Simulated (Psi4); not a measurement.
**wB97X/def2-TZVPP run of O3 (ozone)**

Aim: the energy change on altering one bond length of O3 (ozone) at wB97X/def2-TZVPP, from 2 runs. 

Program for the calculation: Psi4 1.11.

4 further runs of the same task are left out: 3 that didn't finish, 1 set aside as unsound or not needed.

**Measured values to compare with.**

NIST CCCBDB quotes, for the gas: dipole moment 0.53 D.

The results are compared with them further down.

### Step 1. Starting point

O3 has 3 atoms, charge 0, and is taken as a singlet. As SMILES, `O=[O+][O-]`. Geometry: relaxed at PBE0-D4/def2-TZVP.

Bond lengths: O1–O2 1.238 Å, O2–O3 1.238 Å. Angles: O1–O2–O3 118.4°.

### Step 2. Energy and gradient at wB97X/def2-TZVPP

job.inp reads:

```
memory 1600 mb

molecule {
  0 1
  O      0.848700    -0.535900     0.409500
  O     -0.228900    -0.317600    -0.159400
  O     -0.619800     0.853500    -0.250100
  units angstrom
  symmetry c1
}

set basis def2-TZVPP
set reference rks
set puream true
set e_convergence 1e-09
set d_convergence 1e-08
set scf_type pk
set dft_radial_points 99
set dft_spherical_points 590

energy_value, wavefunction = gradient("wb97x", return_wfn=True)
oeprop(wavefunction, "LOWDIN_CHARGES", "DIPOLE", "WIBERG_LOWDIN_INDICES", title="WB97X")
```

Run with:

```console
$ psi4 job.inp job.out -n 1
```

job.out:

```text
[...]
  Running in c1 symmetry.
[...]
  Nuclear repulsion =   70.641648328371076
[...]
  Multiplicity = 1
[...]
  Nalpha       = 12
  Nbeta        = 12
[...]
    Number of basis functions: 93
[...]
   @RKS iter   1:  -225.27996350135527   -2.30390e-01   7.72909e-03 ADIIS/DIIS
[...]
   @RKS iter  11:  -225.45009273088252   -1.84741e-11   7.21837e-09 DIIS
[...]
    Orbital Energies [Eh]
    ---------------------
    Doubly Occupied:
       1A    -19.511965     2A    -19.314461     3A    -19.314426
       4A     -1.525799     5A     -1.245678     6A     -0.901713
       7A     -0.739190     8A     -0.725143     9A     -0.713029
      10A     -0.468196    11A     -0.462187    12A     -0.449982
[...]
  @RKS Final Energy:  -225.45009273088252
   => Energetics <=
    Nuclear Repulsion Energy =             70.6416483283710761
    One-Electron Energy =                -449.0604694313439040
    Two-Electron Energy =                 171.3851340355491857
    DFT Exchange-Correlation Energy =     -18.4164056634588569
    Empirical Dispersion Energy =           0.0000000000000000
    VV10 Nonlocal Energy =                  0.0000000000000000
    Total Energy =                       -225.4500927308825169
[...]
  -Total Gradient:
     Atom            X                  Y                   Z
    ------   -----------------  -----------------  -----------------
       1        0.004715046649    -0.003266195660    -0.000000000000
       2       -0.000828737414    -0.000944640539    -0.000000000000
       3       -0.003887211005     0.004209796912    -0.000000000000
[...]
 Multipole Moments:
 ------------------------------------------------------------------------------------
     Multipole            Electronic (a.u.)      Nuclear  (a.u.)        Total (a.u.)
 ------------------------------------------------------------------------------------
 L = 1.  Multiply by 2.5417464519 to convert [e a0] to [Debye]
 Dipole X            :         -0.1905051            0.0000000           -0.1905051
 Dipole Y            :         -0.2190551            0.0000000           -0.2190551
 Dipole Z            :         -0.0000000            0.0000000           -0.0000000
 Magnitude           :                                                    0.2903056
[...]
```

Run time: 26 s. Hardware: 1 thread of Intel Xeon Platinum 8259CL at 2.50GHz (Skylake/Cascade Lake), shared host; peak memory 0.82 GiB.

### Step 3. The distorted shape: the energy at wB97X/def2-TZVPP

job.in reads:

```
memory 1600 mb

molecule {
  O
  O 1 R2
  O 2 R3 1 A3

  R2 = 1.237951
  R3 = 2.7235
  A3 = 118.3823
  symmetry c1
}

set basis def2-TZVPP
set reference rks
set puream true
set e_convergence 1e-09
set d_convergence 1e-08
set scf_type pk
set dft_radial_points 99
set dft_spherical_points 590

e_tot, wfn = energy('wb97x', return_wfn=True)
oeprop(wfn, 'MULLIKEN_CHARGES', 'LOWDIN_CHARGES', 'WIBERG_LOWDIN_INDICES', title='WB97X')
```

Run with:

```console
$ psi4 -n 1 job.in job.out
```

job.out:

```text
[...]
  Running in c1 symmetry.
[...]
  Nuclear repulsion =   49.506796147179934
[...]
  Multiplicity = 1
[...]
  Nalpha       = 12
  Nbeta        = 12
[...]
    Number of basis functions: 93
[...]
   @RKS iter   1:  -223.65720264188573    5.25704e-01   1.47146e-02 DIIS/ADIIS
[...]
   @RKS iter  26:  -225.18418361117921   -2.35900e-12   1.63021e-09 DIIS
[...]
    Orbital Energies [Eh]
    ---------------------
    Doubly Occupied:
       1A    -19.458502     2A    -19.420711     3A    -19.290268
       4A     -1.457957     5A     -1.027569     6A     -0.994750
       7A     -0.708482     8A     -0.686237     9A     -0.686025
      10A     -0.430837    11A     -0.388916    12A     -0.375457
[...]
  @RKS Final Energy:  -225.18418361117921
   => Energetics <=
    Nuclear Repulsion Energy =             49.5067961471799336
    One-Electron Energy =                -407.3050598369364934
    Two-Electron Energy =                 150.7839888228641883
    DFT Exchange-Correlation Energy =     -18.1699087442868503
    Empirical Dispersion Energy =           0.0000000000000000
    VV10 Nonlocal Energy =                  0.0000000000000000
    Total Energy =                       -225.1841836111792077
[...]
 Multipole Moments:
 ------------------------------------------------------------------------------------
     Multipole            Electronic (a.u.)      Nuclear  (a.u.)        Total (a.u.)
 ------------------------------------------------------------------------------------
 L = 1.  Multiply by 2.5417464519 to convert [e a0] to [Debye]
 Dipole X            :         -0.8707021            0.0000000           -0.8707021
 Dipole Y            :          0.6453186           -0.0000000            0.6453186
 Dipole Z            :          0.0000000            0.0000000            0.0000000
 Magnitude           :                                                    1.0837704
[...]
  Mulliken Charges: (a.u.)
   Center  Symbol    Alpha    Beta     Spin     Total
       1     O     3.96271  3.96271  0.00000  0.07459
       2     O     3.93856  3.93856  0.00000  0.12288
       3     O     4.09874  4.09874  0.00000 -0.19747
   Total alpha = 12.00000, Total beta = 12.00000, Total charge =  0.00000
  Lowdin Charges: (a.u.)
   Center  Symbol    Alpha    Beta     Spin     Total
       1     O     3.96447  3.96447  0.00000  0.07107
       2     O     3.93091  3.93091  0.00000  0.13819
       3     O     4.10463  4.10463  0.00000 -0.20925
[...]
```

It took 26 s on 1 thread of Intel Xeon Platinum 8259CL at 2.50GHz (Skylake/Cascade Lake), shared host; peak memory 0.75 GiB.

### Step 4. Outcome

Level: wB97X/def2-TZVPP.

| quantity | value |
| --- | --- |
| first shape: total energy | -225.45009 Eh |
| first shape: dipole moment | 0.74 D |
| first shape: HOMO energy | -12.24 eV |
| first shape: LUMO energy | -2.46 eV |
| first shape: HOMO–LUMO gap | 9.79 eV |
| first shape: largest force on an atom | 0.295 eV/Å |
| distorted shape: total energy | -225.18418 Eh |
| distorted shape: dipole moment | 2.75 D |
| distorted shape: HOMO energy | -10.22 eV |
| distorted shape: LUMO energy | -5.52 eV |
| distorted shape: HOMO–LUMO gap | 4.69 eV |
| energy change with the O2–O3 bond stretched from 1.238 to 2.724 Å | 7.236 eV |

With the O2–O3 bond stretched from 1.238 to 2.724 Å the energy rises by 7.24 eV (167 kcal/mol). The first shape isn't relaxed at this level, so the change isn't measured from a minimum. A restricted reference can't describe the breaking bond well at this length. The largest force (first shape) is 0.29 eV/Å: the shape isn't a stationary point for this species at this level. Experiment gives 0.53 D for the dipole moment (NIST CCCBDB), so the computed value is 0.21 D (39 %) too high. Mulliken charges (distorted shape) run from -0.20 on O3 to +0.12 on O2.
